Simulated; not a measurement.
In r²SCAN in a plane-wave PAW code, BeTe in the zinc blende structure (F-43m) relaxes to a = 5.657 Å. Te has 4 nearest neighbours from 2.45 Å (tetrahedral); Be has 4 nearest neighbours from 2.45 Å (tetrahedral). Against the elements it lies at -0.47 eV/atom, with no fitted shifts.

The Kohn–Sham gap is 2.38 eV (indirect). The valence maximum lies at Γ and the conduction minimum at X (3 equivalent valleys). HSE06 on the same cell gives 2.69 eV. Gap from r²SCAN with spin–orbit coupling: 2.09 eV. The electron mass is 0.25, 0.25, 2.1 mₑ (principal values).

The bulk modulus is 59.3 GPa. The relaxed-ion elastic constants in GPa are C11 = 101, C12 = 38.3, C44 = 52.3. The elastic constants imply a Debye temperature near 340 K. Perturbation theory gives ε∞ = 6.88. Letting the ions move raises it to ε0 = 8.18. Born charges are Te -1.44, Be +1.44 e. Without the LO–TO term the highest mode at Γ lies at 455 cm⁻¹. Bader charges are Te -1.55, Be +1.55 e.

Measured, for comparison: gap (eV) 2.80 [temperature not stated; as given in arXiv:1807.05623] against 2.38 (2.09 with spin–orbit coupling); HSE06 2.69; a (Å) 5.626 [temperature not stated; as given in Fabio Bernardini, Maria Peressi, Vincenzo Fiorentini, Physical review. B, Condensed matter (2000), arXiv:cond-mat/0007180] against 5.657; B₀ (GPa) 67.0 [room temperature; as given in arXiv:2303.01780] against 59.3. The calculation is for a static lattice.

The r²SCAN relaxation kept the symmetry of its start; of distortions, only those at the zone centre were tested. The references are the lowest solids computed at this level, not always the standard phases. Scalar-relativistic: spin–orbit coupling is off unless named, which matters more the heavier the elements.

Potentials: the later of the program's two PAW sets.
